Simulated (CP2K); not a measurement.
# r2SCAN/TZV2P-MOLOPT-SCAN-GTH (core potential) run of HNO (nitroxyl)

Aim: the energy of HNO (nitroxyl). 

Program for the calculation: CP2K 2026.2.

**1. Starting point**

The species is HNO (3 atoms), meant as a singlet with charge 0. SMILES: `N=O`. The shape is that of a PBE0-D4/def2-TZVP optimisation.

Bond lengths: N1–O2 1.190 Å, N1–H3 1.063 Å. Angles: O2–N1–H3 108.9°.

**2. The energy at r2SCAN/TZV2P-MOLOPT-SCAN-GTH (core potential)**

Contents of run.inp:

```
&GLOBAL
    PROJECT_NAME run
    RUN_TYPE ENERGY
    PRINT_LEVEL MEDIUM
&END
&FORCE_EVAL
    METHOD Quickstep
    &DFT
        BASIS_SET_FILE_NAME BASIS_MOLOPT_UZH
        POTENTIAL_FILE_NAME POTENTIAL_UZH
        CHARGE 0
        MULTIPLICITY 1
        &QS
            METHOD GPW
            EPS_DEFAULT 1.0E-10
        &END
        &MGRID
            CUTOFF 550
            REL_CUTOFF 50
            NGRIDS 4
        &END
        &POISSON
            PERIODIC NONE
            POISSON_SOLVER WAVELET
        &END
        &SCF
            SCF_GUESS ATOMIC
            EPS_SCF 1.0E-06
            MAX_SCF 150
            ADDED_MOS 5
            &DIAGONALIZATION
                ALGORITHM STANDARD
            &END
            &MIXING
                METHOD DIRECT_P_MIXING
                ALPHA 0.4
            &END
        &END
        &XC
            &XC_FUNCTIONAL
                &MGGA_X_R2SCAN
                &END
                &MGGA_C_R2SCAN
                &END
            &END
        &END
        &PRINT
            &MOMENTS
                PERIODIC F
                REFERENCE COM
                MAX_MOMENT 1
            &END
            &MO ON
                ENERGIES T
                OCCUPATION_NUMBERS T
                NDIGITS 6
                &EACH
                    QS_SCF 0
                &END
                ADD_LAST NUMERIC
            &END
            &HIRSHFELD OFF
            &END
        &END
    &END
    &SUBSYS
        &CELL
            ABC [angstrom] 11.2 11.2 11.2
            PERIODIC NONE
        &END
        &COORD
            N     -0.283700     0.312790    -0.117160
            O      0.755300     0.397200     0.456500
            H     -0.471600    -0.709980    -0.339350
        &END
        &TOPOLOGY
            &CENTER_COORDINATES
            &END
        &END
        &KIND N
            BASIS_SET TZV2P-MOLOPT-SCAN-GTH-q5
            POTENTIAL GTH-SCAN-q5
        &END
        &KIND O
            BASIS_SET TZV2P-MOLOPT-SCAN-GTH-q6
            POTENTIAL GTH-SCAN-q6
        &END
        &KIND H
            BASIS_SET TZV2P-MOLOPT-SCAN-GTH-q1
            POTENTIAL GTH-SCAN-q1
        &END
    &END
&END
```

Command:

```sh
$ OMP_NUM_THREADS=1 cp2k.psmp -i run.inp -o run.out
```

**Question.** What will come out? Wanted: total energy; dipole moment; HOMO energy; LUMO energy; HOMO–LUMO gap.

Answer, from the run:

Level: r2SCAN/TZV2P-MOLOPT-SCAN-GTH (core potential).

```
     quantity         value
 total energy  -26.41567 Eh
dipole moment        1.58 D
  HOMO energy      -5.70 eV
  LUMO energy      -4.00 eV
HOMO–LUMO gap       1.70 eV
```

What this shows: Experiment gives 1.67 D for the dipole moment (NIST CCCBDB), so the computed value is 0.09 D (6 %) too low.

**Sources of the measured values.**

From NIST CCCBDB, for the gas: dipole moment 1.67 D.

Cost: the CP2K run behind this (3 atoms in its input) took 45 s of wall time on one thread of Arm Neoverse V2. The host was shared, so the time is rough.
